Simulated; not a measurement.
# AlBH2 (singlet): trial inputs and their diagnosis at angle Al2–B1–H3 = 67.0°

2 inputs are run for AlBH2 (singlet) as typed; the log has to tell whether the result can be used and what must change.

The runs use an electronic-structure code, Gaussian basis; the settings change from run to run.

## Step 1: The geometry

The geometry derives from a PBE0/def2-TZVP stationary point (not a proven minimum). One angle is set to the value named; bond lengths are kept.

4 atoms, charge 0, spin multiplicity 1.

Atoms are counted from 1 here; the program's logs count them from 0.

Bond lengths: B1–Al2 2.055 Å, B1–H3 1.197 Å, Al2–H3 1.932 Å, Al2–H4 1.595 Å. Angles: Al2–B1–H3 67.0°, B1–Al2–H3 34.8°, B1–Al2–H4 128.5°, H3–Al2–H4 163.2°, B1–H3–Al2 78.2°.

Coordinates:

```xyz
4
AlBH2
B     0.0000   -1.0689    1.0262
Al    0.0000    0.4170   -0.3932
H     0.0000    0.0305    1.5000
H     0.0000    0.2721   -1.9817
```

## Step 2: Try 1

Contents of in.yaml:

```yaml
crystal:
  periodic: [false, false, false]
  atoms:
    - {symbol: B, position_ang: [0.000000, -1.068949, 1.026206]}
    - {symbol: Al, position_ang: [0.000000, 0.417006, -0.393187]}
    - {symbol: H, position_ang: [0.000000, 0.030486, 1.499980]}
    - {symbol: H, position_ang: [0.000000, 0.272073, -1.981683]}
basis:
  gaussian: {orbitals: 6-31G}
correlation: {active_space: {ras: {orbitals: [10, 0, 16], electrons: 21, max_holes: 2, max_particles: 2}, fixed_orbitals: true}}
accuracy: high
scf: {lower_state_search: off}
output: {forces: true}
```

The run is started by

```console
$ dft run in.yaml --threads 1 --pin off --events-out ev --progress --plain --max-ram 2393MiB
```

Standard output:

```text
Functional definition: HF
  name "HF"
  cite "Fock, Z. Phys. 61, 126 (1930) doi:10.1007/BF01340294"
  parent pbe
  exchange = exact_x
  correlation = 0
these checks for a lower state are left out or cut short: starts, cluster_reference, orbital_swaps, neighbouring_geometries, increment
603 factors; integrals over basis functions are off by at most 3.0e-9 eV
mean field evaluation 1: about -7278.1212 eV, gradient 8.3e0 eV
mean field evaluation 2: about -7278.1235 eV, gradient 8.3e0 eV
mean field evaluation 4: about -7278.6333 eV, gradient 1.3e0 eV
mean field evaluation 8: about -7278.6515 eV, gradient 6.8e-4 eV
mean field -7278.65151375 eV, -267.4855094833 hartree, gradient 4.8e-8 eV, S^2 0.000000; 0 other end points of the search recorded, 0 dependent functions left out
reference -7278.65151375 eV, -267.4855094833 hartree; 10, 10 occupied and 16, 16 virtual orbitals, 603 factors
Error: 21 electrons in 26 orbitals form no window around the highest filled level of the reference
```

Run time: 0.43 s. Hardware: 1 thread of Intel Xeon Platinum 8259CL at 2.50GHz, shared host.

Diagnosis: The run stopped with an error. The electron count of the restricted space is wrong. To mend it, count the correlated electrons again.

## Step 3: Try 2

Contents of in.yaml:

```yaml
crystal:
  periodic: [false, false, false]
  atoms:
    - {symbol: B, position_ang: [0.000000, -1.068949, 1.026206]}
    - {symbol: Al, position_ang: [0.000000, 0.417006, -0.393187]}
    - {symbol: H, position_ang: [0.000000, 0.030486, 1.499980]}
    - {symbol: H, position_ang: [0.000000, 0.272073, -1.981683]}
basis:
  gaussian: {orbitals: def2-SVPD}
correlation: {method: fic_mrcisd_q, electrons: outside_noble_gas, active_space: {window: {electrons: 6, orbitals: 2}}}
scf: {lower_state_search: full}
```

Launched as before.

Standard output:

```text
Functional definition: HF
  name "HF"
  cite "Fock, Z. Phys. 61, 126 (1930) doi:10.1007/BF01340294"
  parent pbe
  exchange = exact_x
  correlation = 0
571 factors; integrals over basis functions are off by at most 9.0e-4 eV
mean field evaluation 1: about -7276.6509 eV, gradient 1.1e1 eV
mean field evaluation 2: about -7276.6522 eV, gradient 1.1e1 eV
mean field evaluation 4: about -7277.3391 eV, gradient 1.6e0 eV
mean field evaluation 8: about -7277.3661 eV, gradient 8.5e-4 eV
mean field evaluation 16: about -7274.9788 eV, gradient 6.3e-1 eV
mean field -7277.36608641 eV, -267.4382708998 hartree, gradient 1.3e-6 eV, S^2 0.000000; 2 other end points of the search recorded, 0 dependent functions left out; unrestricted orbitals would lower it
reference -7277.36608641 eV, -267.4382708998 hartree; 10, 10 occupied and 50, 50 virtual orbitals, 571 factors
Error: 6 electrons in 2 orbitals form no window around the highest filled level of the reference
```

Run time: 0.69 s. Hardware: 1 thread of Intel Xeon Platinum 8259CL at 2.50GHz, shared host.

What is wrong: The run stopped with an error. The active window can't be built from these electrons and orbitals. Fix: choose counts that fit the spin, the electrons and the basis.

## Step 4: How the runs ended

| try | level | ended | cause | time |
| --- | --- | --- | --- | --- |
| 1 | CISD/6-31G | stopped by an error | the electron count of the restricted space is wrong | 0.43 s |
| 2 | MRCISD+Q(6,2)/def2-SVPD | stopped by an error | the active window can't be built from these electrons and orbitals | 0.69 s |

2 stopped by an error.
